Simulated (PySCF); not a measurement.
**The bond of MgH, level by level**

One job finds the state of MgH, follows it along the bond with each method and fits the curves.

The runs use PySCF 2.14.0; Mg x2c-TZVPPall, H x2c-TZVPPall, spin-free X2C with a Gaussian nucleus.

**1. Set-up**

Settings of the job:

| Item | Value |
| --- | --- |
| atoms | Mg, H |
| charge | 0 |
| basis | Mg x2c-TZVPPall, H x2c-TZVPPall |
| Hamiltonian | spin-free X2C with a Gaussian nucleus |
| basis functions | 46 |
| electrons treated | 13 |
| masses in u | 23.9850, 1.0078 |
| levels | PBE0, PBE, r²SCAN, revPBE, B2PLYP, PW91, LDA, HSE06, HF, MP2, SCS-MP2, CCSD, CCSD(T) |
| grid | 80 radial by 434 angular points |
| occupations | held fixed by the projection of orbital angular momentum |
| dissociation limit | Mg + H, each in its ground configuration |
| starting distance in angstrom | 1.675 |
| values of 2S to try | 1, 3 |

The runs that follow: PBE0 along the bond; Other states along the same grid; PBE (GGA); r²SCAN (meta-GGA); revPBE (GGA); B2PLYP (double hybrid); PW91 (GGA); LDA (local density); HSE06 (range-separated hybrid); UHF; Correlated methods on the Hartree–Fock reference.

What does the calculation give? Wanted: for each run, Re; ωe; De; μ.

**Answer**, as computed:

Lowest PBE0 solution found, without spin–orbit coupling: ²Σ⁺ (doublet), unpaired electrons σ ↑. The other levels ran on it alone.

| level | Re (Å) | ωe (cm⁻¹) | De (eV) | μ (D) |
| --- | --- | --- | --- | --- |
| UHF | 1.734 | 1542 | 1.15 | -1.43 |
| UHF-MP2 | 1.718 | 1545 | 1.31 | n/a |
| UHF-SCS-MP2 | 1.719 | 1546 | 1.35 | n/a |
| UHF-CCSD | 1.730 | 1486 | 1.33 | n/a |
| UHF-CCSD(T) | 1.731 | 1480 | 1.32 | n/a |
| LDA | 1.753 | 1404 | 1.58 | -1.22 |
| PBE | 1.756 | 1408 | 1.38 | -1.22 |
| revPBE | 1.761 | 1405 | 1.40 | -1.25 |
| PW91 | 1.752 | 1419 | 1.42 | -1.26 |
| r²SCAN | 1.745 | 1459 | 1.62 | -1.36 |
| PBE0 | 1.743 | 1463 | 1.40 | -1.29 |
| HSE06 | 1.743 | 1459 | 1.40 | -1.31 |
| B2PLYP | 1.732 | 1485 | 1.37 | -1.41 |
| measured | 1.7297 | 1495.2 | n/a | n/a |

De is counted to Mg + H in their ground configurations. A positive dipole means Mg(−)H(+).

Measured values: Huber and Herzberg, Constants of Diatomic Molecules, 1979.

Differences from the measured constants:

| level | Re (mÅ) | ωe (%) |
| --- | --- | --- |
| UHF | +4 | +3.1 |
| UHF-MP2 | -11 | +3.3 |
| UHF-SCS-MP2 | -11 | +3.4 |
| UHF-CCSD | 0 | -0.6 |
| UHF-CCSD(T) | +2 | -1.0 |
| LDA | +23 | -6.1 |
| PBE | +27 | -5.9 |
| revPBE | +31 | -6.0 |
| PW91 | +22 | -5.1 |
| r²SCAN | +15 | -2.4 |
| PBE0 | +13 | -2.2 |
| HSE06 | +13 | -2.4 |
| B2PLYP | +2 | -0.7 |

Judged by the measured constants: best bond length UHF-CCSD (0 mÅ), worst revPBE (+31 mÅ); best wavenumber UHF-CCSD (-0.6 %), worst LDA (-6.1 %). Among the levels with a De in the table, it runs from 1.15 eV (UHF) to 1.62 eV (r²SCAN).

Correlated steps freeze 1 core orbital. B2PLYP dipoles, levels and charges come from its SCF part alone.

**Sources of the measured values.**

Huber and Herzberg, Constants of Diatomic Molecules, 1979 reports, for the gas: bond length Re 1.7297 Å; harmonic wavenumber ωe 1495.2 cm⁻¹.
